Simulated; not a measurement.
Tetradymite Bi2Se3

Method: r²SCAN-D4 (plane waves, PAW).

Settings: plane-wave cutoff 500 eV, 12×12×12 k mesh, gaussian smearing 0.02 eV, scalar-relativistic PAW data made under PBE.

Cell: relaxed at this level.

```yaml
volume_per_atom: 29.31 Å³/atom
lattice_parameter_a: 4.149 Å
lattice_parameter_c: 29.492 Å
band_gap: 0.68 eV (on the SCF k mesh)
```

Measured, for comparison: band gap 0.3 eV (temperature not stated, no zero-point or thermal correction; as tabulated in Park and Ryu (2016), arXiv:1610.06451); lattice constant a 4.143 Å, lattice parameter c 28.636 Å (temperature not stated, no zero-point or thermal correction; as tabulated in Luo et al. (2012), arXiv:1308.1523). Computed (rounded) less measured: lattice constant a +0.1 %, lattice parameter c +3.0 %.

Spin–orbit coupling is not included; with these elements it can move the gap by several tenths of an eV or more.

The computed numbers hold no vibrational or temperature effects.

The program is a first-principles code.
